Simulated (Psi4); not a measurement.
# A workflow on CH3Cl (chloromethane)

Aim: a geometry optimisation (M06-2X/cc-pVTZ), then vibrational wavenumbers, then the energy (CCSD(T)/def2-TZVP) of CH3Cl (chloromethane). 

The results are computed with Psi4 1.11.

**What was measured.**

NIST CCCBDB quotes, for the gas: dipole moment 1.87 D.

How close the calculation comes is told below.

## Step 1: The system as given

CH3Cl: 5 atoms, total charge 0, spin state singlet. As SMILES, `CCl`. All atoms were displaced at random from a relaxed shape. The run starts from this shape.

Bond lengths: C1–Cl2 1.839 Å, C1–H3 1.038 Å, C1–H4 1.184 Å, C1–H5 1.052 Å. Angles: Cl2–C1–H3 107.0°, Cl2–C1–H4 99.6°, Cl2–C1–H5 106.0°, H3–C1–H4 110.1°, H3–C1–H5 119.6°, H4–C1–H5 112.4°.

## Step 2: A structure relaxation at M06-2X/cc-pVTZ (density fitting) (run 1)

File ch3cl.dat:

```
memory 1600 MB

molecule {
  0 1
  C
  Cl 1 R2
  H 1 R3 2 A3
  H 1 R4 3 A4 2 D4
  H 1 R5 3 A5 4 D5

  R2 = 1.838976
  R3 = 1.038145
  A3 = 106.9554
  R4 = 1.183731
  A4 = 110.09039
  D4 = 107.33259
  R5 = 1.051559
  A5 = 119.5994
  D5 = 132.35974
  units angstrom
  symmetry c1
}

set geom_maxiter 60

E = optimize('m06-2x/cc-pVTZ')
```

Run with:

```console
psi4 -i ch3cl.dat -o ch3cl.out -n 1
```

ch3cl.out:

```text
[...]
  Running in c1 symmetry.
[...]
  Nuclear repulsion =   50.438868998756945
[...]
  Multiplicity = 1
[...]
  Nalpha       = 13
  Nbeta        = 13
[...]
    Number of basis functions: 106
[...]
   @DF-RKS iter   1:  -500.01015971788934   -3.09047e-01   4.06775e-03 ADIIS/DIIS
[...]
   @DF-RKS iter   6:  -500.10569926831715   -2.89901e-12   2.88929e-09 DIIS
[...]
    Orbital Energies [Eh]
    ---------------------
    Doubly Occupied:
       1A   -102.661228     2A    -10.594337     3A     -9.799564
       4A     -7.521690     5A     -7.515964     6A     -7.515964
       7A     -0.950050     8A     -0.767871     9A     -0.521674
      10A     -0.521581    11A     -0.471061    12A     -0.360642
      13A     -0.360620
[...]
  @DF-RKS Final Energy:  -500.10569926831715
   => Energetics <=
    Nuclear Repulsion Energy =             51.3825180718052792
    One-Electron Energy =                -790.4868315787618940
    Two-Electron Energy =                 255.5061382273188428
    DFT Exchange-Correlation Energy =     -16.5075239886794236
    Empirical Dispersion Energy =           0.0000000000000000
    VV10 Nonlocal Energy =                  0.0000000000000000
    Total Energy =                       -500.1056992683171529
[...]
 Multipole Moments:
 ------------------------------------------------------------------------------------
     Multipole            Electronic (a.u.)      Nuclear  (a.u.)        Total (a.u.)
 ------------------------------------------------------------------------------------
 L = 1.  Multiply by 2.5417464519 to convert [e a0] to [Debye]
 Dipole X            :          0.0003361           -0.0003325            0.0000037
 Dipole Y            :         -0.0006181            0.0008215            0.0002034
 Dipole Z            :          4.1447930           -4.9200608           -0.7752678
 Magnitude           :                                                    0.7752678
[...]
  -Total Gradient:
     Atom            X                  Y                   Z
    ------   -----------------  -----------------  -----------------
       1        0.000121812227    -0.000062523222    -0.000091982611
       2       -0.000050200937     0.000022045361     0.000044915179
       3        0.000016269678    -0.000016235657     0.000009129748
       4       -0.000128637891    -0.000029188988    -0.000046620604
       5        0.000017852274     0.000045031688     0.000034802217
[...]
    Final optimized geometry and variables:
    Molecular point group: c1
    Full point group: C1
    Geometry (in Angstrom), charge = 0, multiplicity = 1:
    C
    CL            1          R2
    H             1          R3      2          A3
    H             1          R4      3          A4      2          D4
    H             1          R5      3          A5      4          D5
    A3        =  108.3640962610
    A4        =  110.5393585948
    A5        =  110.5049388506
    D4        =  118.6041039407
    D5        =  122.7431528118
[...]
```

Standard output:

```text
Optimizer: Optimization complete!
```

Run time: 76 s. Hardware: 1 thread of AMD EPYC 7R13 (Zen 3), shared host; peak memory 1.2 GiB.

Step by step:

```
step  energy from the first frame kept (eV)  largest force (eV/Å)
   0                                 0.0000                4.9662
   1                                -0.2454                1.4342
   2                                -0.2785                0.6981
   3                                -0.2963                0.1086
   4                                -0.2967                0.0396
   5                                -0.2967                0.0085
```

After the run. Bond lengths: C1–Cl2 1.783 Å, C1–H3 1.084 Å, C1–H4 1.084 Å, C1–H5 1.084 Å. Angles: Cl2–C1–H3 108.4°, Cl2–C1–H4 108.4°, Cl2–C1–H5 108.4°, H3–C1–H4 110.5°, H3–C1–H5 110.5°, H4–C1–H5 110.6°.

## Step 3: Vibrational wavenumbers at M06-2X/cc-pVTZ (density fitting) (run 2)

File calc.inp:

```
memory 1600 MB

molecule molecule1 {
  0 1
  C
  Cl 1 1.782904
  H 1 1.08415 2 108.36411
  H 1 1.084309 3 110.53935 2 118.60415
  H 1 1.084119 3 110.50493 4 122.74308
  symmetry c1
}

set {
  basis cc-pVTZ
  t 400.0
  rotational_symmetry_number 3
}

E = frequency('m06-2x')
```

Run with:

```console
psi4 -i calc.inp -o calc.out -n 1
```

calc.out:

```text
[...]
  Running in c1 symmetry.
[...]
  Nuclear repulsion =   51.382530110474221
[...]
  Multiplicity = 1
[...]
  Nalpha       = 13
  Nbeta        = 13
[...]
    Number of basis functions: 106
[...]
   @DF-RKS iter   1:  -500.01915556867726   -2.48376e-01   4.14500e-03 ADIIS/DIIS
[...]
   @DF-RKS iter  10:  -500.10569878906171   -2.27374e-12   1.36816e-09 DIIS
[...]
    Orbital Energies [Eh]
    ---------------------
    Doubly Occupied:
       1A   -102.661228     2A    -10.594337     3A     -9.799564
       4A     -7.521690     5A     -7.515964     6A     -7.515963
       7A     -0.950050     8A     -0.767871     9A     -0.521823
      10A     -0.521433    11A     -0.471060    12A     -0.360641
      13A     -0.360620
[...]
  @DF-RKS Final Energy:  -500.10569878906171
   => Energetics <=
    Nuclear Repulsion Energy =             51.3825216636222066
    One-Electron Energy =                -790.4868459948861528
    Two-Electron Energy =                 255.5061499611012437
    DFT Exchange-Correlation Energy =     -16.5075244188990453
    Empirical Dispersion Energy =           0.0000000000000000
    VV10 Nonlocal Energy =                  0.0000000000000000
    Total Energy =                       -500.1056987890617052
[...]
 Multipole Moments:
 ------------------------------------------------------------------------------------
     Multipole            Electronic (a.u.)      Nuclear  (a.u.)        Total (a.u.)
 ------------------------------------------------------------------------------------
 L = 1.  Multiply by 2.5417464519 to convert [e a0] to [Debye]
 Dipole X            :          0.0001126           -0.0003315           -0.0002188
 Dipole Y            :         -0.0006236            0.0008212            0.0001976
 Dipole Z            :          4.1447861           -4.9200604           -0.7752743
 Magnitude           :                                                    0.7752744
[...]
  -Total Gradient:
     Atom            X                  Y                   Z
    ------   -----------------  -----------------  -----------------
       1       -0.000384167423    -0.000062789919    -0.000090856683
       2       -0.000187769555     0.000021931878     0.000043739583
       3        0.000079169639    -0.000016616185     0.000008388709
       4        0.000161552219     0.000102915717     0.000211520146
       5        0.000307871631    -0.000088287556    -0.000225485907
[...]
  ==> Harmonic Vibrational Analysis <==
[...]
  Freq [cm^-1]                 755.4402           1005.8901           1040.4551
[...]
  IR activ [km/mol]            26.0402              3.0405              1.9222
[...]
  Freq [cm^-1]                1381.4090           1498.7537           1549.1080
[...]
  IR activ [km/mol]            12.3714             14.6296              8.6542
[...]
  Freq [cm^-1]                3106.9637           3208.6999           3209.6745
[...]
  IR activ [km/mol]            19.4289              5.5975              8.2368
[...]
  Total E_0, Enthalpy at 0 [K]                                                         -500.06752540 [Eh]
[...]
  Total H, Enthalpy at  400.00 [K]                                                     -500.06187088 [Eh]
[...]
  Total G, Gibbs energy at  400.00 [K]                                                 -500.09946151 [Eh]
[...]
```

It took 6.1 min on 1 thread of AMD EPYC 7R13 (Zen 3), shared host; peak memory 1.2 GiB.

## Step 4: A single-point energy at CCSD(T)/def2-TZVP (run 3)

File ch3cl.sdf:

```

     RDKit          3D

  5  4  0  0  0  0  0  0  0  0999 V2000
   -0.1097    0.0148    0.0814 C   0  0  0  0  0  0  0  0  0  0  0  0
    1.4382   -0.3245   -0.7356 Cl  0  0  0  0  0  0  0  0  0  0  0  0
   -0.2974   -0.7756    0.7994 H   0  0  0  0  0  0  0  0  0  0  0  0
   -0.8928    0.0417   -0.6681 H   0  0  0  0  0  0  0  0  0  0  0  0
   -0.0294    0.9724    0.5832 H   0  0  0  0  0  0  0  0  0  0  0  0
  2  1  1  0
  3  1  1  0
  4  1  1  0
  5  1  1  0
M  END
$$$$
```

File run.py:

```python
import psi4
from rdkit import Chem

psi4.set_memory('1600 MB')
psi4.set_num_threads(1)
psi4.set_output_file('output.dat', False)

rd = Chem.SDMolSupplier('ch3cl.sdf', removeHs=False, sanitize=False)[0]
xyz = rd.GetConformer().GetPositions()
atoms = '\n'.join(f'{a.GetSymbol()} {x:.4f} {y:.4f} {z:.4f}' for a, (x, y, z) in zip(rd.GetAtoms(), xyz))
mol = psi4.geometry('0 1\n' + atoms + '\nsymmetry c1')

psi4.set_options({
    'reference': 'rhf',
    'scf_type': 'pk',
    'num_frozen_docc': 6,
})

energy_value = psi4.energy('ccsd(t)/def2-TZVP', molecule=mol)
print(f'ccsd(t)/def2-TZVP energy: {energy_value:.10f} Eh')
for k, v in sorted(psi4.core.scalar_variables().items()):
    print(f'{k:45s} {v:18.10f}')
```

Run with:

```console
python run.py
```

output.dat:

```text
[...]
  Running in c1 symmetry.
[...]
  Nuclear repulsion =   51.383230857772958
[...]
  Multiplicity = 1
[...]
  Nalpha       = 13
  Nbeta        = 13
[...]
    Number of basis functions: 86
[...]
   @RHF iter   1:  -499.10724337458566   -3.86355e-01   2.81586e-03 DIIS/ADIIS
[...]
   @RHF iter  10:  -499.13994237166219   -1.56888e-11   6.59096e-09 DIIS
[...]
    Orbital Energies [Eh]
    ---------------------
    Doubly Occupied:
       1A   -104.819996     2A    -11.288224     3A    -10.547945
       4A     -8.014913     5A     -8.013380     6A     -8.013379
       7A     -1.126238     8A     -0.914369     9A     -0.617944
      10A     -0.617807    11A     -0.544446    12A     -0.434135
      13A     -0.434105
[...]
  @RHF Final Energy:  -499.13994237166219
   => Energetics <=
    Nuclear Repulsion Energy =             51.3832308577729577
    One-Electron Energy =                -790.2725871734318162
    Two-Electron Energy =                 239.7494139439967284
    Total Energy =                       -499.1399423716621868
[...]
 Multipole Moments:
 ------------------------------------------------------------------------------------
     Multipole            Electronic (a.u.)      Nuclear  (a.u.)        Total (a.u.)
 ------------------------------------------------------------------------------------
 L = 1.  Multiply by 2.5417464519 to convert [e a0] to [Debye]
 Dipole X            :          3.5439468           -4.2716764           -0.7277297
 Dipole Y            :         -0.7759780            0.9353652            0.1593872
 Dipole Z            :         -1.8706883            2.2548965            0.3842082
 Magnitude           :                                                    0.8382188
[...]
      * MP2 total energy                      = -499.501273444338267
[...]
      * CCSD total energy                     = -499.534261985563717
[...]
      * CCSD(T) total energy                  = -499.549109280148002
```

Standard output:

```text
ccsd(t)/def2-TZVP energy: -499.5491092801 Eh
(T) CORRECTION ENERGY                              -0.0148472946
CC D1 DIAGNOSTIC                                    0.0201225456
CC D2 DIAGNOSTIC                                    0.1538064279
CC NEW D1 DIAGNOSTIC                                0.0201225456
CC T1 DIAGNOSTIC                                    0.0078709793
CCSD CORRELATION ENERGY                            -0.3943196139
CCSD DOUBLES ENERGY                                -0.3943196139
CCSD ITERATIONS                                    12.0000000000
CCSD OPPOSITE-SPIN CORRELATION ENERGY              -0.3155120835
CCSD SAME-SPIN CORRELATION ENERGY                  -0.0788075304
CCSD SINGLES ENERGY                                 0.0000000000
CCSD TOTAL ENERGY                                -499.5342619856
CCSD(T) CORRELATION ENERGY                         -0.4091669085
CCSD(T) TOTAL ENERGY                             -499.5491092801
CURRENT CORRELATION ENERGY                         -0.4091669085
CURRENT ENERGY                                   -499.5491092801
CURRENT REFERENCE ENERGY                         -499.1399423717
DD SOLVATION ENERGY                                 0.0000000000
HF KINETIC ENERGY                                 499.1069344089
HF POTENTIAL ENERGY                              -998.2468767806
HF TOTAL ENERGY                                  -499.1399423717
HF VIRIAL RATIO                                     2.0000661340
MP2 CORRELATION ENERGY                             -0.3613310727
MP2 DOUBLES ENERGY                                 -0.3613310727
MP2 OPPOSITE-SPIN CORRELATION ENERGY               -0.2783280444
MP2 SAME-SPIN CORRELATION ENERGY                   -0.0830030283
MP2 SINGLES ENERGY                                 -0.0000000000
MP2 TOTAL ENERGY                                 -499.5012734443
NUCLEAR REPULSION ENERGY                           51.3832308578
ONE-ELECTRON ENERGY                              -790.2725871734
PCM POLARIZATION ENERGY                             0.0000000000
PE ENERGY                                           0.0000000000
SCF ITERATION ENERGY                             -499.1399423717
SCF ITERATIONS                                     10.0000000000
SCF TOTAL ENERGY                                 -499.1399423717
TWO-ELECTRON ENERGY                               239.7494139440
```

Wall time 23 s (1 thread of AMD EPYC 7R13 (Zen 3), shared host); peak memory 0.69 GiB.

## Step 5: Summary of results

```
                                                                     quantity             value
                               run 1, M06-2X/cc-pVTZ: total energy at the end     -500.10570 Eh
                                         run 1, M06-2X/cc-pVTZ: dipole moment            1.97 D
                                           run 1, M06-2X/cc-pVTZ: HOMO energy          -9.81 eV
                                           run 1, M06-2X/cc-pVTZ: LUMO energy           1.55 eV
                                         run 1, M06-2X/cc-pVTZ: HOMO–LUMO gap          11.36 eV
                            run 2, M06-2X/cc-pVTZ: lowest harmonic wavenumber          755 cm⁻¹
                           run 2, M06-2X/cc-pVTZ: highest harmonic wavenumber         3210 cm⁻¹
                                     run 2, M06-2X/cc-pVTZ: zero-point energy      100.2 kJ/mol
run 2, M06-2X/cc-pVTZ: ideal-gas entropy at 400 K (symmetry number 3 as used)  59.0 cal/(mol K)
                                       run 3, CCSD(T)/def2-TZVP: total energy     -499.54911 Eh
                run 3, CCSD(T)/def2-TZVP: HOMO energy (Hartree–Fock orbitals)         -11.81 eV
                run 3, CCSD(T)/def2-TZVP: LUMO energy (Hartree–Fock orbitals)           3.90 eV
              run 3, CCSD(T)/def2-TZVP: HOMO–LUMO gap (Hartree–Fock orbitals)          15.71 eV
        run 3, CCSD(T)/def2-TZVP: correlation energy (6 core orbitals frozen)        -409.2 mEh
                                     run 3, CCSD(T)/def2-TZVP: (T) correction        -14.85 mEh
                                      run 3, CCSD(T)/def2-TZVP: T1 diagnostic             0.008
```

What this shows: The optimisation (run 1, M06-2X/cc-pVTZ) took 6 steps and changed the energy by -0.297 eV. All 9 modes (run 2, M06-2X/cc-pVTZ) are real, so the shape is a minimum at this level. At M06-2X/cc-pVTZ: Experiment gives 1.87 D for the dipole moment (NIST CCCBDB), so the computed value is 0.10 D (5 %) too high. The triples (run 3, CCSD(T)/def2-TZVP) make up 3.6 % of the correlation energy.
